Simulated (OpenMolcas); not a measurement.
# A workflow on triplet AlCl

Wanted: a single-point energy (UHF/STO-3G), then a single-point energy (CASSCF(2,2)/STO-3G), then a single-point energy (CASPT2(2,2)/STO-3G), then the energy (SC-NEVPT2(2,2)/STO-3G), then the energy (MRCI(2,2)/STO-3G) of triplet AlCl. 

Program for the calculation: OpenMolcas 26.06.

**Experimental background.**

For the free AlCl molecule, ultraviolet absorption in laser-ablated gas cooled by helium puts the A¹Π(v′=0) ← X¹Σ⁺(v=0) Q branch of Al³⁵Cl, a peak of overlapping lines, at 38237.4877 ± 0.0005 cm⁻¹ [1]. Laser-induced fluorescence in a cryogenic buffer-gas beam used the same Q transitions, at a nominal wavelength of 261.5 nm [2]. A Dunham fit to the absorption data, which cover only the 0–0 and 1–1 bands, gives a minimum-to-minimum energy Tₑ of 38253.22 ± 0.02 cm⁻¹ [1]. The Q-branch peak lies about 16 cm⁻¹ below this, chiefly because the zero-point energy is smaller in the A state.

For the A state, the fit gives harmonic frequencies ωₑ of 452.54 ± 0.05 cm⁻¹ (Al³⁵Cl) and 447.19 ± 0.05 cm⁻¹ (Al³⁷Cl) [1]; anharmonicity puts the fundamentals about 11 cm⁻¹ lower. The rotational constants Bₑ are 0.24535 ± 0.00002 and 0.23958 ± 0.00002 cm⁻¹, respectively [1]. The equilibrium bond length is reported as 2.1220 Å [1], but Bₑ implies a bond about 0.002 Å longer, so the third decimal is doubtful.

For the a³Π₁ state, two experimental Tₑ values quoted from earlier work are 24593.84 and 24855.46 cm⁻¹ [1]. Their difference is close to the zero-point energy of the triplet state, so the higher value may refer to its v=0 level, counted from the ground-state minimum, rather than to its own minimum. The same two experiments give a³Π₁–a³Π₀ splittings of 65.84 and 62.36 cm⁻¹, and a³Π₂–a³Π₁ splittings of 64.16 and 64.29 cm⁻¹ [1]; the spread is thus much larger for the lower interval.

Sources

[1] "Spectroscopy on the $A^1\Pi \leftarrow X^1\Sigma^+$ Transition of Buffer-Gas Cooled AlCl" (2021, arXiv:2105.01211)
[2] "Low Duty Cycle Pulsed UV Technique for Spectroscopy of Aluminum Monochloride" (2024, arXiv:2406.03483)

This is context; the session makes no direct comparison.

## Step 1: Starting point

AlCl: 2 atoms, total charge 0, spin state triplet. As SMILES of the parent species, `[Al][Cl]`. The bond length is the one measured for the parent species. That shape belongs to the parent species and isn't relaxed for this state.

Bond lengths: Al1–Cl2 2.130 Å.

## Step 2: The energy at UHF/STO-3G (run 1)

step1.inp reads:

```
* AlCl Hartree-Fock

&GATEWAY
  BasLib=$CurrDir
  Coord
  2
  angstrom
  Al       0.000000       0.000000       0.000000
  Cl       0.000000       0.000000       2.130113
  Basis=STO-3G
  Group=NoSym

&SEWARD

&SCF
  UHF
  Spin=3
  Scramble=0.25
  PrOrbitals=1 1
```

The basis set STO-3G is read from a file made from the Basis Set Exchange's data (not shown).

The run is started by

```sh
$ export MOLCAS_MEM=1860
$ pymolcas step1.inp > step1.log
```

Standard output, cut to the lines that bear on the results:

```text
--- Start Module: gateway ---
[...]
--- Stop Module: gateway /rc=_RC_ALL_IS_WELL_ ---
--- Start Module: seward ---
[...]
      Basis functions           18
--- Stop Module: seward /rc=_RC_ALL_IS_WELL_ ---
--- Start Module: scf ---
[...]
       Convergence after  13 Iterations
[...]
::    Total SCF energy                               -693.5136471583
[...]
      Total spin, S                                     1.0002634859
[...]
      Total electronic charge=   30.000000
      Total            charge=   -0.000000
[...]
      Dipole Moment (debye):
      Origin of the operator (angstrom)=    0.0000    0.0000    1.2024
                   X=  1.6987E-06               Y=  8.7142E-07               Z= -5.1594E+00           Total=  5.1594E+00
      Quadrupole Moment (debye*angstrom):
[...]
--- Stop Module: scf /rc=_RC_ALL_IS_WELL_ ---
[...]
```

Wall time 1.8 s (1 thread of Arm Neoverse V1, shared host); peak memory 0.37 GiB.

## Step 3: A single-point energy at CASSCF(2,2)/STO-3G (run 2)

step2.input reads:

```
* AlCl CASSCF

&GATEWAY
  BasLib=$CurrDir
  Coord
  2
  angstrom
  Al       0.000000       0.000000       0.000000
  Cl       0.000000       0.000000       2.130113
  Basis=STO-3G
  Group=NoSym

&SEWARD

&RASSCF
  FileOrb=$CurrDir/step1.UnaOrb
  Spin=3
  Nactel=2 0 0
  Inactive=14
  Ras2=2
  OrbListing=Nothing
  OrbAppear=Compact
```

The basis set STO-3G is read from a file made from the Basis Set Exchange's data (not shown).

The run is started by

```sh
$ export MOLCAS_MEM=1860
$ pymolcas step2.input > step2.log
```

Standard output, cut to the lines that bear on the results:

```text
--- Start Module: gateway ---
[...]
--- Stop Module: gateway /rc=_RC_ALL_IS_WELL_ ---
--- Start Module: seward ---
[...]
      Basis functions           18
--- Stop Module: seward /rc=_RC_ALL_IS_WELL_ ---
--- Start Module: rasscf ---
[...]
      Number of active orbitals                  2
[...]
      Spin quantum number                      1.0
[...]
      Active orbitals                            2
[...]
      Number of CSFs                             1
[...]
      Number of root(s) required                 1
[...]
      Convergence after  7 iterations
[...]
      printout of CI-coefficients larger than  0.05 for root  1
      energy=    -693.513438
      conf/sym  11     Coeff  Weight
             1  uu   1.00000 1.00000
      Natural orbitals and occupation numbers for root  1
      sym 1:   1.000000   1.000000
      ************************************************************************************************************************
      *                                                    Final results                                                     *
[...]
::    RASSCF root number  1 Total energy:   -693.51343844
[...]
      Total electronic charge=   30.000000
      Total            charge=   -0.000000
[...]
      Dipole Moment (debye):
      Origin of the operator (angstrom)=    0.0000    0.0000    1.2024
                   X=  7.7272E-06               Y=  3.5816E-06               Z= -5.1684E+00           Total=  5.1684E+00
      Quadrupole Moment (debye*angstrom):
[...]
--- Stop Module: rasscf /rc=_RC_ALL_IS_WELL_ ---
[...]
```

Wall time 1.8 s (1 thread of Arm Neoverse V1, shared host); peak memory 0.37 GiB.

## Step 4: The energy at CASPT2(2,2)/STO-3G (run 3)

step3.inp reads:

```
&gateway
 baslib=$CurrDir
 coord
 2
 angstrom
 Al       0.000000       0.000000       0.000000
 Cl       0.000000       0.000000       2.130113
 basis=STO-3G
 group=NoSym

&seward

&rasscf
 fileorb=$CurrDir/step2.RasOrb
 spin=3
 nactel=2 0 0
 inactive=14
 ras2=2
 orblisting=Nothing
 orbappear=Compact

&caspt2
 imaginary=0.1
 frozen=10
```

The basis set STO-3G is read from a file made from the Basis Set Exchange's data (not shown).

The run is started by

```sh
$ export MOLCAS_MEM=1860
$ pymolcas step3.inp > step3.log
```

Standard output, cut to the lines that bear on the results:

```text
--- Start Module: gateway ---
[...]
--- Stop Module: gateway /rc=_RC_ALL_IS_WELL_ ---
[...]
      Basis functions           18
[...]
--- Start Module: rasscf ---
[...]
      Number of active orbitals                  2
[...]
      Spin quantum number                      1.0
[...]
      Active orbitals                            2
[...]
      Number of CSFs                             1
[...]
      Number of root(s) required                 1
[...]
      Convergence after  4 iterations
[...]
      printout of CI-coefficients larger than  0.05 for root  1
      energy=    -693.513438
      conf/sym  11     Coeff  Weight
             1  uu   1.00000 1.00000
      Natural orbitals and occupation numbers for root  1
      sym 1:   1.000000   1.000000
      ************************************************************************************************************************
      *                                                    Final results                                                     *
[...]
::    RASSCF root number  1 Total energy:   -693.51343844
[...]
      Total electronic charge=   30.000000
      Total            charge=   -0.000000
[...]
      Dipole Moment (debye):
      Origin of the operator (angstrom)=    0.0000    0.0000    1.2024
                   X=  1.7656E-06               Y=  7.7727E-07               Z= -5.1684E+00           Total=  5.1684E+00
      Quadrupole Moment (debye*angstrom):
[...]
--- Stop Module: rasscf /rc=_RC_ALL_IS_WELL_ ---
--- Start Module: caspt2 ---
[...]
 ###    WARNING: User changed nr of frozen orbitals.                         ###
 ###############################################################################
[...]
      E2 (Variational):          -0.0087554295
      Total energy:            -693.5221938706
[...]
      Reference weight:           0.99434
[...]
::    CASPT2 Root  1     Total energy:   -693.52219387
[...]
--- Stop Module: caspt2 /rc=_RC_ALL_IS_WELL_ ---
[...]
```

It took 1.8 s on 1 thread of Arm Neoverse V1, shared host; peak memory 0.37 GiB.

(Continued in part 2 of 2.)
